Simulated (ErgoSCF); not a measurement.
**HOF (SMILES OF): HF/aug-cc-pVTZ**

Aim: the vertical singlet–triplet gap of HOF at HF/aug-cc-pVTZ, from 2 runs. 

The results are computed with ErgoSCF 3.8.

4 further runs of the same task are left out: 3 that didn't finish, 1 set aside as unsound or not needed. Runs told in other sessions of the task aren't counted.

**What was measured.**

NIST CCCBDB; in doubt, as an older value, an estimate or one at odds with other calculations quotes, for the gas: dipole moment 2.23 D.

The runs below are set against these values where they give the same quantity.

## (1) Starting point

The species is HOF (3 atoms), meant as a singlet with charge 0. SMILES: `OF`. The shape is that of a PBE0-D4/def2-TZVP optimisation.

Bond lengths: O1–F2 1.406 Å, O1–H3 0.969 Å. Angles: F2–O1–H3 99.1°.

## (2) A single-point energy at HF/aug-cc-pVTZ

job.ego

```
set_nthreads("env")
molecule_inline
O      0.81369717    -0.39748499     0.40880445
F     -0.41934912     1.91735392    -0.02074919
H     -0.39436694    -1.51986893    -0.38805526
EOF
scf.max_number_of_iterations = 120
scf.output_mulliken_pop = 1
scf.use_diagonalization = 1
basis = "aug-cc-pVTZ"
tmpdir = "."
run "HF"
```

The basis set aug-cc-pVTZ is read from a file made from the Basis Set Exchange's data (not shown).

The run is started by

```sh
$ ergo job.ego
```

Output:

```text
INMA ERGO version 3.8
INMA reading input from file job.ego
INMA O (charge=8.0) 0.813697 -0.397485 0.408804
INMA F (charge=9.0) -0.419349 1.917354 -0.020749
INMA H (charge=1.0) -0.394367 -1.519869 -0.388055
INMA  max_number_of_iterations := 120
INMA  output_mulliken_pop := 1
INMA  use_diagonalization := 1
INMA  basis := aug-cc-pVTZ
INMA Basis really set to aug-cc-pVTZ
INMA running HF
INMA Running HF
INSC SCF_general constructor, number of basis functions: 115
INSC Min internuclear distance:      1.83143 a.u.  =      0.96915 Angstrom
INSC Max internuclear distance:      3.45688 a.u.  =      1.82930 Angstrom
INSC Euclidean norm of overlap matrix =          7.23204666986  (acc 1.49e-08)
INSC Euclidean norm of invCholFactor after truncation =         53.19050219314
INSC Beginning of SCF cycle 1
INSC nuclearEnergy, energy_2el, energy = 34.062701, 64.909531, -29.858171
INSC Energy   1 =        -29.85817068470
INSC maxabs FDS-SDF is     3.53
INDE E_HOMO =         -2.64922563304
INDE E_LUMO =         -2.62901083598
INSC Beginning of SCF cycle 2
INSC nuclearEnergy, energy_2el, energy = 34.062701, 143.437989, -159.659653
INSC Energy   2 =       -159.65965279554
INSC maxabs FDS-SDF is     2.02
INSC using DIIS to get combined Fock matrix, number of iters used for DIIS:  2
INDE E_HOMO =         -0.12732945649
INDE E_LUMO =          0.00757358861
INSC Beginning of SCF cycle 3
INSC nuclearEnergy, energy_2el, energy = 34.062701, 101.443220, -174.170551
INSC Energy   3 =       -174.17055128924  ( diff    -14.510898493706634 )
INSC maxabs FDS-SDF is    0.525
INSC using DIIS to get combined Fock matrix, number of iters used for DIIS:  3
INDE E_HOMO =         -0.34565190747
INDE E_LUMO =          0.02804274334
INSC Beginning of SCF cycle 4
INSC nuclearEnergy, energy_2el, energy = 34.062701, 102.910775, -174.661208
INSC Energy   4 =       -174.66120795365  ( diff     -0.490656664410892 )
INSC maxabs FDS-SDF is    0.271
INSC using DIIS to get combined Fock matrix, number of iters used for DIIS:  4
INDE E_HOMO =         -0.57014548805
INDE E_LUMO =          0.02578044014
INSC Beginning of SCF cycle 5
INSC nuclearEnergy, energy_2el, energy = 34.062701, 102.334786, -174.803713
INSC Energy   5 =       -174.80371250472  ( diff     -0.142504551068726 )
INSC maxabs FDS-SDF is   0.0393
INSC using DIIS to get combined Fock matrix, number of iters used for DIIS:  5
INDE E_HOMO =         -0.54819128525
INDE E_LUMO =          0.02814551703
INSC Beginning of SCF cycle 6
INSC nuclearEnergy, energy_2el, energy = 34.062701, 102.282736, -174.808499
INSC Energy   6 =       -174.80849875972  ( diff     -0.004786255002983 )
INSC maxabs FDS-SDF is   0.0183
INSC using DIIS to get combined Fock matrix, number of iters used for DIIS:  6
INDE E_HOMO =         -0.54147236718
INDE E_LUMO =          0.02878497626
INSC Beginning of SCF cycle 7
INSC nuclearEnergy, energy_2el, energy = 34.062701, 102.163526, -174.809295
INSC Energy   7 =       -174.80929471608  ( diff     -0.000795956354949 )
INSC maxabs FDS-SDF is  0.00598
INSC using DIIS to get combined Fock matrix, number of iters used for DIIS:  7
INDE E_HOMO =         -0.54154028773
INDE E_LUMO =          0.02895132724
INSC Beginning of SCF cycle 8
INSC nuclearEnergy, energy_2el, energy = 34.062701, 102.126572, -174.809399
INSC Energy   8 =       -174.80939936859  ( diff     -0.000104652515006 )
INSC maxabs FDS-SDF is  0.00141
INSC using DIIS to get combined Fock matrix, number of iters used for DIIS:  8
INDE E_HOMO =         -0.54148711966
INDE E_LUMO =          0.02907663899
INSC Beginning of SCF cycle 9
INSC nuclearEnergy, energy_2el, energy = 34.062701, 102.127911, -174.809413
INSC Energy   9 =       -174.80941291699  ( diff     -0.000013548393838 )
INSC maxabs FDS-SDF is 0.000355
INSC using DIIS to get combined Fock matrix, number of iters used for DIIS:  9
INDE E_HOMO =         -0.54152749930
INDE E_LUMO =          0.02908534172
INSC Beginning of SCF cycle 10
INSC nuclearEnergy, energy_2el, energy = 34.062701, 102.130267, -174.809414
INSC Energy  10 =       -174.80941418073  ( diff     -0.000001263740614 )
INSC maxabs FDS-SDF is 0.000106
INSC using DIIS to get combined Fock matrix, number of iters used for DIIS: 10
INDE E_HOMO =         -0.54152803874
INDE E_LUMO =          0.02907351512
INSC Beginning of SCF cycle 11
INSC nuclearEnergy, energy_2el, energy = 34.062701, 102.130315, -174.809414
INSC Energy  11 =       -174.80941431947  ( diff     -0.000000138742621 )
INSC maxabs FDS-SDF is 4.13e-05
INSC using DIIS to get combined Fock matrix, number of iters used for DIIS: 10
INDE E_HOMO =         -0.54152388177
INDE E_LUMO =          0.02907255448
INSC Beginning of SCF cycle 12
INSC nuclearEnergy, energy_2el, energy = 34.062701, 102.130009, -174.809414
INSC Energy  12 =       -174.80941432738  ( diff     -0.000000007907488 )
INSC maxabs FDS-SDF is 5.24e-06
INSC using DIIS to get combined Fock matrix, number of iters used for DIIS: 10
INDE E_HOMO =         -0.54152585852
INDE E_LUMO =          0.02907216600
INSC Beginning of SCF cycle 13
INSC nuclearEnergy, energy_2el, energy = 34.062701, 102.130007, -174.809414
INSC Energy  13 =       -174.80941432767  ( diff     -0.000000000286747 )
INSC maxabs FDS-SDF is 1.06e-06
INSC using DIIS to get combined Fock matrix, number of iters used for DIIS: 10
INDE E_HOMO =         -0.54152674122
INDE E_LUMO =          0.02907216481
INSC Beginning of SCF cycle 14
INSC nuclearEnergy, energy_2el, energy = 34.062701, 102.130009, -174.809414
INSC Energy  14 =       -174.80941432768  ( diff     -0.000000000017735 )
INSC maxabs FDS-SDF is 3.57e-07
INSC using DIIS to get combined Fock matrix, number of iters used for DIIS: 10
INDE E_HOMO =         -0.54152682085
INDE E_LUMO =          0.02907212205
INSC Beginning of SCF cycle 15
INSC nuclearEnergy, energy_2el, energy = 34.062701, 102.130007, -174.809414
INSC Energy  15 =       -174.80941432768  ( diff     -0.000000000001222 )
INSC maxabs FDS-SDF is 8.93e-08
RESC CONVERGED after  15 iterations.
RESC FINAL ENERGY:       -174.80941432768
TISC Main SCF loop took    245.83 usr cpu s       0.75 sys cpu s     246.59 wall s
INSC SCF: dipole_moment_x [atomic units] =      -0.32931441
INSC SCF: dipole_moment_y [atomic units] =      -0.71939866
INSC SCF: dipole_moment_z [atomic units] =      -0.26307466
INSC Sum of Mulliken charges (electrons):      18.0000000
INSC Mulliken charge of atom 0 =      -0.0837033
INSC Mulliken charge of atom 1 =      -0.2188758
INSC Mulliken charge of atom 2 =       0.3025790
INSC Sum of Mulliken atomic charges:       0.0000000
```

Wall time 4.1 min (1 thread of Arm Neoverse N1, shared host); peak memory 0.35 GiB.

## (3) The triplet, same level

input.ego

```
set_nthreads("env")
scf.output_mulliken_pop = 1
tmpdir = "."
scf.max_number_of_iterations = 120
spin_polarization = 2
scf.use_diagonalization = 1
basis = "aug-cc-pVTZ"
molecule_inline
O  0.81369717 -0.39748499 0.40880445
F  -0.41934912 1.91735392 -0.02074919
H  -0.39436694 -1.51986893 -0.38805526
EOF
run "HF"
```

The basis set aug-cc-pVTZ is read from a file made from the Basis Set Exchange's data (not shown).

The run is started by

```sh
$ ergo input.ego
```

Output:

```text
INMA ERGO version 3.8
INMA reading input from file input.ego
INMA  output_mulliken_pop := 1
INMA  max_number_of_iterations := 120
INMA  spin_polarization := 2
INMA  use_diagonalization := 1
INMA  basis := aug-cc-pVTZ
INMA Basis really set to aug-cc-pVTZ
INMA O (charge=8.0) 0.813697 -0.397485 0.408804
INMA F (charge=9.0) -0.419349 1.917354 -0.020749
INMA H (charge=1.0) -0.394367 -1.519869 -0.388055
INMA running HF
INMA Running HF
INSC SCF_general constructor, number of basis functions: 115
INSC Min internuclear distance:      1.83143 a.u.  =      0.96915 Angstrom
INSC Max internuclear distance:      3.45688 a.u.  =      1.82930 Angstrom
INSC Euclidean norm of overlap matrix =          7.23204666986  (acc 1.49e-08)
INSC Euclidean norm of invCholFactor after truncation =         53.19050219314
INSC Beginning of SCF cycle 1
INSC nuclearEnergy, energy_2el, energy = 34.062701, 64.879145, -29.888557
INSC Energy   1 =        -29.88855679456
INSC maxabs FDS-SDF (alpha) is     1.96
INSC maxabs FDS-SDF (beta ) is     1.57
INDE E_HOMO =         -2.66832387102
INDE E_LUMO =         -0.57948261655
INDE E_HOMO =         -2.63887814866
INDE E_LUMO =         -2.61435826792
INSC <S2>_exact =   2.000, <S2> =          2.00027222377
INSC Beginning of SCF cycle 2
INSC nuclearEnergy, energy_2el, energy = 34.062701, 142.629007, -160.287466
INSC Energy   2 =       -160.28746556058
INSC maxabs FDS-SDF (alpha) is     1.01
INSC maxabs FDS-SDF (beta ) is     1.01
INSC using DIIS to get combined Fock matrix, number of iters used for DIIS:  2
INDE E_HOMO =          0.00085750002
INDE E_LUMO =          0.06373386149
INDE E_HOMO =         -0.04760707153
INDE E_LUMO =          0.02352594881
INSC <S2>_exact =   2.000, <S2> =          2.20531775696
INSC Beginning of SCF cycle 3
INSC nuclearEnergy, energy_2el, energy = 34.062701, 92.868815, -173.323550
INSC Energy   3 =       -173.32355029002  ( diff    -13.036084729440915 )
INSC maxabs FDS-SDF (alpha) is    0.423
INSC maxabs FDS-SDF (beta ) is    0.391
INSC using DIIS to get combined Fock matrix, number of iters used for DIIS:  3
INDE E_HOMO =         -0.12660231222
INDE E_LUMO =         -0.07824230446
INDE E_HOMO =         -0.53357224156
INDE E_LUMO =         -0.02715834215
INSC <S2>_exact =   2.000, <S2> =          2.05541505666
INSC Beginning of SCF cycle 4
INSC nuclearEnergy, energy_2el, energy = 34.062701, 104.263680, -174.517455
INSC Energy   4 =       -174.51745469857  ( diff     -1.193904408556875 )
INSC maxabs FDS-SDF (alpha) is    0.104
INSC maxabs FDS-SDF (beta ) is    0.134
INSC using DIIS to get combined Fock matrix, number of iters used for DIIS:  4
INDE E_HOMO =         -0.34560200601
INDE E_LUMO =         -0.01622372417
INDE E_HOMO =         -0.60531465926
INDE E_LUMO =         -0.05094168964
INSC <S2>_exact =   2.000, <S2> =          2.03741308439
INSC Beginning of SCF cycle 5
INSC nuclearEnergy, energy_2el, energy = 34.062701, 103.380669, -174.663985
INSC Energy   5 =       -174.66398499367  ( diff     -0.146530295095715 )
INSC maxabs FDS-SDF (alpha) is   0.0278
INSC maxabs FDS-SDF (beta ) is   0.0388
INSC using DIIS to get combined Fock matrix, number of iters used for DIIS:  5
INDE E_HOMO =         -0.40258331507
INDE E_LUMO =          0.01624044928
INDE E_HOMO =         -0.57214435718
INDE E_LUMO =          0.02307821479
INSC <S2>_exact =   2.000, <S2> =          2.03070594456
INSC Beginning of SCF cycle 6
INSC nuclearEnergy, energy_2el, energy = 34.062701, 102.972088, -174.681314
INSC Energy   6 =       -174.68131356865  ( diff     -0.017328574980354 )
INSC maxabs FDS-SDF (alpha) is   0.0183
INSC maxabs FDS-SDF (beta ) is   0.0397
INSC using DIIS to get combined Fock matrix, number of iters used for DIIS:  6
INDE E_HOMO =         -0.40723335657
INDE E_LUMO =          0.01997913267
INDE E_HOMO =         -0.54745724781
INDE E_LUMO =          0.02524540111
INSC <S2>_exact =   2.000, <S2> =          2.03008582751
INSC Beginning of SCF cycle 7
INSC nuclearEnergy, energy_2el, energy = 34.062701, 102.535434, -174.690356
INSC Energy   7 =       -174.69035594588  ( diff     -0.009042377234834 )
INSC maxabs FDS-SDF (alpha) is  0.00521
INSC maxabs FDS-SDF (beta ) is   0.0157
INSC using DIIS to get combined Fock matrix, number of iters used for DIIS:  7
INDE E_HOMO =         -0.41752139781
INDE E_LUMO =          0.02359185075
INDE E_HOMO =         -0.54235064422
INDE E_LUMO =          0.02572274508
INSC <S2>_exact =   2.000, <S2> =          2.03050159046
INSC Beginning of SCF cycle 8
INSC nuclearEnergy, energy_2el, energy = 34.062701, 102.428648, -174.692251
INSC Energy   8 =       -174.69225149623  ( diff     -0.001895550346177 )
INSC maxabs FDS-SDF (alpha) is  0.00219
INSC maxabs FDS-SDF (beta ) is  0.00764
INSC using DIIS to get combined Fock matrix, number of iters used for DIIS:  8
INDE E_HOMO =         -0.42156810959
INDE E_LUMO =          0.02571544100
INDE E_HOMO =         -0.54223918760
INDE E_LUMO =          0.02657082681
INSC <S2>_exact =   2.000, <S2> =          2.03036907374
INSC Beginning of SCF cycle 9
INSC nuclearEnergy, energy_2el, energy = 34.062701, 102.424405, -174.692946
INSC Energy   9 =       -174.69294623529  ( diff     -0.000694739064301 )
INSC maxabs FDS-SDF (alpha) is 0.000747
INSC maxabs FDS-SDF (beta ) is  0.00283
INSC using DIIS to get combined Fock matrix, number of iters used for DIIS:  9
INDE E_HOMO =         -0.41994698055
INDE E_LUMO =          0.02549084064
INDE E_HOMO =         -0.54384321578
INDE E_LUMO =          0.02693262733
INSC <S2>_exact =   2.000, <S2> =          2.02942701135
INSC Beginning of SCF cycle 10
INSC nuclearEnergy, energy_2el, energy = 34.062701, 102.439947, -174.693124
INSC Energy  10 =       -174.69312362251  ( diff     -0.000177387220788 )
INSC maxabs FDS-SDF (alpha) is 0.000479
INSC maxabs FDS-SDF (beta ) is  0.00167
INSC using DIIS to get combined Fock matrix, number of iters used for DIIS: 10
INDE E_HOMO =         -0.41857822829
INDE E_LUMO =          0.02538148956
INDE E_HOMO =         -0.54376074586
INDE E_LUMO =          0.02692760037
INSC <S2>_exact =   2.000, <S2> =          2.02824850235
INSC Beginning of SCF cycle 11
INSC nuclearEnergy, energy_2el, energy = 34.062701, 102.445577, -174.693171
INSC Energy  11 =       -174.69317068119  ( diff     -0.000047058675079 )
INSC maxabs FDS-SDF (alpha) is 0.000412
INSC maxabs FDS-SDF (beta ) is 0.000612
INSC using DIIS to get combined Fock matrix, number of iters used for DIIS: 10
INDE E_HOMO =         -0.41841899234
INDE E_LUMO =          0.02535902313
INDE E_HOMO =         -0.54371067745
INDE E_LUMO =          0.02690500264
INSC <S2>_exact =   2.000, <S2> =          2.02764468023
INSC Beginning of SCF cycle 12
INSC nuclearEnergy, energy_2el, energy = 34.062701, 102.446633, -174.693178
INSC Energy  12 =       -174.69317760933  ( diff     -0.000006928140124 )
INSC maxabs FDS-SDF (alpha) is 9.05e-05
INSC maxabs FDS-SDF (beta ) is 0.000106
INSC using DIIS to get combined Fock matrix, number of iters used for DIIS: 10
INDE E_HOMO =         -0.41840196830
INDE E_LUMO =          0.02534832135
INDE E_HOMO =         -0.54358982401
INDE E_LUMO =          0.02689622544
INSC <S2>_exact =   2.000, <S2> =          2.02756310766
INSC Beginning of SCF cycle 13
INSC nuclearEnergy, energy_2el, energy = 34.062701, 102.446662, -174.693178
INSC Energy  13 =       -174.69317790359  ( diff     -0.000000294260616 )
INSC maxabs FDS-SDF (alpha) is 1.89e-05
INSC maxabs FDS-SDF (beta ) is 2.14e-05
INSC using DIIS to get combined Fock matrix, number of iters used for DIIS: 10
INDE E_HOMO =         -0.41840348650
INDE E_LUMO =          0.02533820967
INDE E_HOMO =         -0.54358915345
INDE E_LUMO =          0.02689449108
INSC <S2>_exact =   2.000, <S2> =          2.02755724862
INSC Beginning of SCF cycle 14
INSC nuclearEnergy, energy_2el, energy = 34.062701, 102.447106, -174.693178
INSC Energy  14 =       -174.69317791845  ( diff     -0.000000014861342 )
INSC maxabs FDS-SDF (alpha) is 5.34e-06
INSC maxabs FDS-SDF (beta ) is 9.68e-06
INSC using DIIS to get combined Fock matrix, number of iters used for DIIS: 10
INDE E_HOMO =         -0.41840069637
INDE E_LUMO =          0.02533920527
INDE E_HOMO =         -0.54357513604
INDE E_LUMO =          0.02689505113
INSC <S2>_exact =   2.000, <S2> =          2.02756296202
INSC Beginning of SCF cycle 15
INSC nuclearEnergy, energy_2el, energy = 34.062701, 102.446992, -174.693178
INSC Energy  15 =       -174.69317792018  ( diff     -0.000000001731109 )
INSC maxabs FDS-SDF (alpha) is 4.68e-06
INSC maxabs FDS-SDF (beta ) is 3.46e-06
INSC using DIIS to get combined Fock matrix, number of iters used for DIIS: 10
INDE E_HOMO =         -0.41840411351
INDE E_LUMO =          0.02533862719
INDE E_HOMO =         -0.54357678321
INDE E_LUMO =          0.02689458531
INSC <S2>_exact =   2.000, <S2> =          2.02756646786
INSC Beginning of SCF cycle 16
INSC nuclearEnergy, energy_2el, energy = 34.062701, 102.447047, -174.693178
INSC Energy  16 =       -174.69317792063  ( diff     -0.000000000449830 )
INSC maxabs FDS-SDF (alpha) is 1.57e-06
INSC maxabs FDS-SDF (beta ) is 1.66e-06
INSC using DIIS to get combined Fock matrix, number of iters used for DIIS: 10
INDE E_HOMO =         -0.41840373320
INDE E_LUMO =          0.02533881202
INDE E_HOMO =         -0.54357557557
INDE E_LUMO =          0.02689475876
INSC <S2>_exact =   2.000, <S2> =          2.02756844105
INSC Beginning of SCF cycle 17
INSC nuclearEnergy, energy_2el, energy = 34.062701, 102.447040, -174.693178
INSC Energy  17 =       -174.69317792071  ( diff     -0.000000000074408 )
INSC maxabs FDS-SDF (alpha) is  3.5e-07
INSC maxabs FDS-SDF (beta ) is 3.42e-07
INSC using DIIS to get combined Fock matrix, number of iters used for DIIS: 10
INDE E_HOMO =         -0.41840393977
INDE E_LUMO =          0.02533886769
INDE E_HOMO =         -0.54357563110
INDE E_LUMO =          0.02689480944
INSC <S2>_exact =   2.000, <S2> =          2.02756888862
INSC Beginning of SCF cycle 18
INSC nuclearEnergy, energy_2el, energy = 34.062701, 102.447041, -174.693178
INSC Energy  18 =       -174.69317792071  ( diff     -0.000000000005315 )
INSC maxabs FDS-SDF (alpha) is 1.19e-07
INSC maxabs FDS-SDF (beta ) is 1.09e-07
RESC CONVERGED after  18 iterations.
RESC FINAL ENERGY:       -174.69317792071
RESC FINAL <S2> =          2.02756888862
TISC Main SCF loop took    469.31 usr cpu s       1.43 sys cpu s     470.77 wall s
INSC SCF: dipole_moment_x [atomic units] =      -0.14805459
INSC SCF: dipole_moment_y [atomic units] =      -1.06963848
INSC SCF: dipole_moment_z [atomic units] =      -0.20103361
INSC Sum of Mulliken charges (electrons):      18.0000000
INSC Mulliken charge of atom 0 =       0.0416212
INSC Mulliken charge of atom 1 =      -0.3471007
INSC Mulliken charge of atom 2 =       0.3054795
INSC Sum of Mulliken atomic charges:       0.0000000
INSC Mulliken spin density of atom 0 =       1.4751540
INSC Mulliken spin density of atom 1 =       0.5993215
INSC Mulliken spin density of atom 2 =      -0.0744755
INSC Sum of Mulliken atomic spin densities:       2.0000000
```

Run time: 7.9 min. Hardware: 1 thread of Arm Neoverse N1, shared host; peak memory 0.35 GiB.

## (4) What came out

Level: HF/aug-cc-pVTZ.

```
                                        quantity          value
                           singlet: total energy  -174.80941 Eh
                          singlet: dipole moment         2.12 D
                           triplet: total energy  -174.69318 Eh
                          triplet: dipole moment         2.79 D
                                   triplet: ⟨S²⟩          2.028
vertical energy of the triplet above the singlet       3.163 eV
```

At this shape the triplet lies 3.16 eV (73 kcal/mol) above the singlet. At HF/aug-cc-pVTZ: Experiment gives 2.23 D for the dipole moment (NIST CCCBDB; in doubt, as an older value, an estimate or one at odds with other calculations), so the computed value is 0.11 D (5 %) too low. Mulliken charges (triplet) run from -0.35 on F2 to +0.31 on H3; in a basis this large or diffuse they mean little.
